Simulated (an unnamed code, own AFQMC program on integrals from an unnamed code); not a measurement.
# CH2N (quartet): AFQMC on the coupled-cluster ladder at scale of all distances = 1.312, cc-pVDZ, part 2 of 2

unnamed code, Gaussian basis, and an in-house AFQMC program on its integrals; all values are calculated; cc-pVDZ, frozen cores.

### Step 11. CCSD(T) on ROHF

File in.yaml:

```yaml
crystal:
  periodic: [false, false, false]
  atoms:
    - {symbol: N, position_ang: [-0.041329, 0.000001, 1.017499]}
    - {symbol: C, position_ang: [0.092908, -0.000001, -0.923104]}
    - {symbol: H, position_ang: [-0.266389, -1.220404, -1.569871]}
    - {symbol: H, position_ang: [-0.266391, 1.220400, -1.569874]}
basis:
  gaussian: {orbitals: cc-pVDZ}
magnetization: {spin_polarized: false, initial_magnetization: 3}
correlation: {method: ccsd_t, electrons: outside_noble_gas, hamiltonian_folder: ham}
```

Command:

```
dft run in.yaml --threads 1 --pin off --events-out ev --progress --plain --max-ram 1382MiB
```

The log of the run:

```text
Functional definition: HF
  name "HF"
  cite "Fock, Z. Phys. 61, 126 (1930) doi:10.1007/BF01340294"
  parent pbe
  exchange = exact_x
  correlation = 0
357 factors; integrals over basis functions are off by at most 1.2e-3 eV
mean field evaluation 1: about -2534.4791 eV, gradient 1.1e1 eV
mean field evaluation 2: about -2534.4797 eV, gradient 1.1e1 eV
mean field evaluation 4: about -2535.8277 eV, gradient 1.8e0 eV
mean field evaluation 8: about -2535.8558 eV, gradient 5.7e-4 eV
mean field evaluation 16: about -2535.8547 eV, gradient 1.5e-1 eV
mean field evaluation 32: about -2527.8346 eV, gradient 2.1e1 eV
mean field evaluation 64: about -2533.0834 eV, gradient 3.2e-2 eV
mean field -2535.85577689 eV, -93.1909809358 hartree, gradient 2.7e-6 eV, S^2 3.750000; 2 other end points of the search recorded, 0 dependent functions left out
mean field evaluation 96: about -2536.4326 eV, gradient 6.2e-3 eV
determinant -2535.85577689 eV, -93.1909809358 hartree, with singles and doubles -2543.54372551 eV, -93.4735078367 hartree
determinant -2533.08342102 eV, -93.0890987369 hartree, with singles and doubles -2540.42964327 eV, -93.3590674251 hartree
determinant -2532.95090587 eV, -93.0842288948 hartree, with singles and doubles -2540.08514587 eV, -93.3464073793 hartree
2 core orbitals not correlated: weight in the atoms' cores, before any rotation towards them, 1.000 or more for the frozen orbitals, at most 0.000 for the correlated occupied ones
reference -2535.85577689 eV, -93.1909809358 hartree; 7, 4 occupied and 29, 32 virtual orbitals, 357 factors
second order -6.32772560 eV of doubles, -0.15789225 eV of singles
cycle   1  -7.68878483 eV  change   -8.4e-4 eV  update   2.5e-3
cycle   2  -7.69007583 eV  change   -1.3e-3 eV  update   2.0e-3
cycle   3  -7.69087215 eV  change   -8.0e-4 eV  update   1.3e-3
cycle   4  -7.69148122 eV  change   -6.1e-4 eV  update   6.1e-4
cycle   5  -7.69254517 eV  change   -1.1e-3 eV  update   2.2e-4
cycle   6  -7.69282027 eV  change   -2.8e-4 eV  update   1.1e-4
cycle   7  -7.69258810 eV  change    2.3e-4 eV  update   5.7e-5
cycle   8  -7.69252226 eV  change    6.6e-5 eV  update   2.2e-5
cycle   9  -7.69252218 eV  change    8.6e-8 eV  update   1.0e-5
perturbative correction -0.28717564 eV, -0.0105535101 hartree
Total energy: -2543.83547471 eV, -93.4842294218 hartree
```

Wall time 3.6 s (1 thread of Intel Xeon Platinum 8259CL at 2.50GHz (Skylake/Cascade Lake), shared host).

From the report: correlation -7.9797 eV; T1 0.027; largest double amplitude 0.09.

This run also writes the integrals to the folder ham.

### Step 12. CCSDT(Q) on ROHF

Changes to in.yaml since step 11:

```diff
@@ -10,2 +10,2 @@
 magnetization: {spin_polarized: false, initial_magnetization: 3}
-correlation: {method: ccsd_t, electrons: outside_noble_gas, hamiltonian_folder: ham}
+correlation: {method: ccsdt_q, electrons: outside_noble_gas}
```

Same command.

The log of the run:

```text
Functional definition: HF
  name "HF"
  cite "Fock, Z. Phys. 61, 126 (1930) doi:10.1007/BF01340294"
  parent pbe
  exchange = exact_x
  correlation = 0
692 factors; integrals over basis functions are off by at most 1.6e-7 eV
mean field evaluation 1: about -2534.4791 eV, gradient 1.1e1 eV
mean field evaluation 2: about -2534.4798 eV, gradient 1.1e1 eV
mean field evaluation 4: about -2535.8278 eV, gradient 1.8e0 eV
mean field evaluation 8: about -2535.8558 eV, gradient 5.7e-4 eV
mean field evaluation 16: about -2535.8547 eV, gradient 1.5e-1 eV
mean field evaluation 32: about -2527.8346 eV, gradient 2.1e1 eV
mean field evaluation 64: about -2533.0835 eV, gradient 3.2e-2 eV
mean field -2535.85581680 eV, -93.1909824027 hartree, gradient 2.7e-6 eV, S^2 3.750000; 2 other end points of the search recorded, 0 dependent functions left out
mean field evaluation 96: about -2536.4326 eV, gradient 6.2e-3 eV
determinant -2535.85581680 eV, -93.1909824027 hartree, with singles and doubles -2543.54376523 eV, -93.4735092962 hartree
determinant -2533.08347905 eV, -93.0891008696 hartree, with singles and doubles -2540.42969796 eV, -93.3590694348 hartree
determinant -2532.95096385 eV, -93.0842310257 hartree, with singles and doubles -2540.08520005 eV, -93.3464093702 hartree
2 core orbitals not correlated: weight in the atoms' cores, before any rotation towards them, 1.000 or more for the frozen orbitals, at most 0.000 for the correlated occupied ones
reference -2535.85581680 eV, -93.1909824027 hartree; 7, 4 occupied and 29, 32 virtual orbitals, 692 factors
second order -6.32775716 eV of doubles, -0.15789184 eV of singles
cycle   1  -7.21300118 eV  change   -7.2e-1 eV  update   9.0e-2
cycle   2  -7.70436138 eV  change   -4.9e-1 eV  update   4.8e-2
cycle   3  -7.98573296 eV  change   -2.8e-1 eV  update   2.9e-2
cycle   4  -7.98237758 eV  change    3.4e-3 eV  update   1.4e-2
cycle   5  -8.00751556 eV  change   -2.5e-2 eV  update   1.0e-2
cycle   6  -8.02480257 eV  change   -1.7e-2 eV  update   6.9e-3
cycle   7  -8.03090512 eV  change   -6.1e-3 eV  update   4.8e-3
cycle   8  -8.03647199 eV  change   -5.6e-3 eV  update   3.2e-3
cycle   9  -8.04012534 eV  change   -3.7e-3 eV  update   1.8e-3
cycle  10  -8.03909002 eV  change    1.0e-3 eV  update   1.1e-3
cycle  11  -8.04033657 eV  change   -1.2e-3 eV  update   6.5e-4
cycle  12  -8.04076969 eV  change   -4.3e-4 eV  update   3.0e-4
cycle  13  -8.04101609 eV  change   -2.5e-4 eV  update   1.8e-4
cycle  14  -8.04113721 eV  change   -1.2e-4 eV  update   1.0e-4
cycle  15  -8.04108452 eV  change    5.3e-5 eV  update   6.2e-5
cycle  16  -8.04102779 eV  change    5.7e-5 eV  update   3.9e-5
cycle  17  -8.04102998 eV  change   -2.2e-6 eV  update   2.6e-5
cycle  18  -8.04103451 eV  change   -4.5e-6 eV  update   1.9e-5
cycle  19  -8.04104803 eV  change   -1.4e-5 eV  update   1.3e-5
cycle  20  -8.04106270 eV  change   -1.5e-5 eV  update   8.9e-6
cycle  21  -8.04106954 eV  change   -6.8e-6 eV  update   6.8e-6
cycle  22  -8.04107424 eV  change   -4.7e-6 eV  update   5.2e-6
cycle  23  -8.04107906 eV  change   -4.8e-6 eV  update   3.4e-6
cycle  24  -8.04108177 eV  change   -2.7e-6 eV  update   2.1e-6
cycle  25  -8.04108396 eV  change   -2.2e-6 eV  update   1.3e-6
cycle  26  -8.04108531 eV  change   -1.3e-6 eV  update   8.0e-7
cycle  27  -8.04108575 eV  change   -4.3e-7 eV  update   5.0e-7
perturbative correction -0.02291212 eV, -0.0008420050 hartree
Total energy: -2543.91981467 eV, -93.4873288584 hartree
```

Run time: 48 s. Hardware: 1 thread of Intel Xeon Platinum 8259CL at 2.50GHz (Skylake/Cascade Lake), shared host; peak memory 0.42 GiB.

From the report: correlation -8.0640 eV; T1 0.026; largest double amplitude 0.10.

### Step 13. Phaseless AFQMC, CISD trial on ROHF

It reads the integrals that the CCSD(T) run on this determinant wrote.

Command:

```
afqmc ham --method phaseless --trial cisd --walkers 60 --populations 1 --least-time 40 --time-step 0.005 --steps-per-block 50 --equilibration-blocks 40 --max-blocks 300 --target-error 0.0008 --factor-cut 1e-05 --start spin_pure --seed 1371 --release-times 0.24,0.51,0.99,1.62,2.4 --release-step 0.03 --release-every 4 --taylor-order 6
```

The log of the run:

```text
orbitals 36  electrons 7 4  factors 258 of 357
reference energy -93.19098094 Eh
CCSD correlation -0.28269500 Eh in 16 cycles, weight of the determinant in the CISD state 0.8467
energy of the start -93.473675 Eh
 block  time / (1/Eh)  mean weight  energy / Eh
     1     0.250  0.9982  -93.469703
     2     0.500  0.9981  -93.472461
     3     0.750  0.9998  -93.475405
     4     1.000  0.9979  -93.475149
     5     1.250  1.0008  -93.474953
     6     1.500  0.9975  -93.477425
     7     1.750  0.9995  -93.480273
     8     2.000  1.0009  -93.476679
     9     2.250  0.9971  -93.487980
    10     2.500  1.0004  -93.498221
    17     4.250  1.0007  -93.482209
    25     6.250  1.0003  -93.481642
    33     8.250  0.9994  -93.491317
    41    10.250  0.9998  -93.482708
    49    12.250  0.9990  -93.484057
    57    14.250  0.9980  -93.497861
    65    16.250  1.0030  -93.476914
    73    18.250  1.0013  -93.477282
    81    20.250  0.9987  -93.479146
    89    22.250  0.9996  -93.479003
    97    24.250  1.0030  -93.484570
   105    26.250  1.0002  -93.485822
   113    28.250  0.9993  -93.491168
   121    30.250  1.0023  -93.487020
   129    32.250  1.0021  -93.491879
   137    34.250  0.9986  -93.479608
   145    36.250  1.0036  -93.474032
   153    38.250  1.0003  -93.479302
   161    40.250  1.0027  -93.487306
   169    42.250  1.0026  -93.496664
   177    44.250  0.9988  -93.479111
   185    46.250  1.0027  -93.476437
   193    48.250  1.0015  -93.493337
   201    50.250  1.0014  -93.484166
   209    52.250  1.0004  -93.486651
   217    54.250  1.0001  -93.485300
   225    56.250  1.0013  -93.498258
   233    58.250  0.9976  -93.491737
   241    60.250  0.9980  -93.490656
   249    62.250  0.9975  -93.479433
   257    64.250  1.0015  -93.481041
   265    66.250  1.0029  -93.483092
   273    68.250  1.0012  -93.481407
   281    70.250  0.9988  -93.484420
   289    72.250  1.0002  -93.481727
   297    74.250  0.9999  -93.478336
   305    76.250  0.9995  -93.485407
   313    78.250  1.0005  -93.489488
   321    80.250  0.9970  -93.476187
   329    82.250  1.0016  -93.486754
   337    84.250  1.0011  -93.493559
blocks merged  error / Eh  count
     1  0.000462  300
     2  0.000573  150
     4  0.000669  75
     8  0.000728  37
    16  0.000840  18
    32  0.000741  9
released: time / (1/Eh)  energy / Eh  error  mean overlap
  0.24  -93.485505  0.000819  0.9861
  0.51  -93.485683  0.000733  0.9942
  0.99  -93.486086  0.000582  1.0076
  1.62  -93.486042  0.000620  1.0144
  2.40  -93.484936  0.000959  1.0461
energy -93.485372 +/- 0.000840 Eh
```

Hardware: 1 thread of Intel Xeon Platinum 8259CL at 2.50GHz (Skylake/Cascade Lake), shared host.

Energy -2543.8666 ± 0.0229 eV. Caveats: constraint bias not in the error.

### Step 14. All levels side by side

On the UHF determinant, counted from CCSDT(Q) (a yardstick, not exact):

```csv
level,energy (eV),from CCSDT(Q) (kJ/mol),statistical error (kJ/mol)
HF,-2536.4326,+722.7,
MP2,-2542.0221,+183.3,
CCSD,-2543.5595,+35.0,
CCSD(T),-2543.8192,+10.0,
CCSDT(Q),-2543.9223,0.0,
"Phaseless AFQMC, CISD trial, step 0.005, 60 walkers",-2543.8902,+3.1,2.0
```

On the ROHF determinant, counted from CCSDT(Q) (a yardstick, not exact):

```csv
level,energy (eV),from CCSDT(Q) (kJ/mol),statistical error (kJ/mol)
HF,-2535.8558,+778.1,
MP2,-2542.3414,+152.3,
CCSD,-2543.5483,+35.8,
CCSD(T),-2543.8355,+8.1,
CCSDT(Q),-2543.9198,0.0,
"Phaseless AFQMC, CISD trial, step 0.005, 60 walkers",-2543.8666,+5.1,2.2
```

The functionals' totals stand on their own zeros and serve differences with other points: PBE -2547.226 eV; r2SCAN -2549.086 eV; PBE0 -2547.236 eV; B3LYP -2550.444 eV; wB97M-V -2548.911 eV; B2PLYP -2547.628 eV.

### Step 15. What came out

What follows sums up all 2 parts.

| quantity | value |
| --- | --- |
| CCSD(T) on UHF from CCSDT(Q) | +10.0 kJ/mol |
| Phaseless AFQMC, CISD trial on UHF from CCSDT(Q) | +3.1 ± 2.0 kJ/mol |
| CCSD(T) on ROHF from CCSDT(Q) | +8.1 kJ/mol |
| Phaseless AFQMC, CISD trial on ROHF from CCSDT(Q) | +5.1 ± 2.2 kJ/mol |

In words: On UHF the phaseless walk with the CISD trial lies +3.1 kJ/mol from CCSDT(Q), within three error bars. On ROHF the phaseless walk with the CISD trial lies +5.1 kJ/mol from CCSDT(Q), within three error bars. Error bars are statistical and leave out the constraint, the time step and what remains of the start.
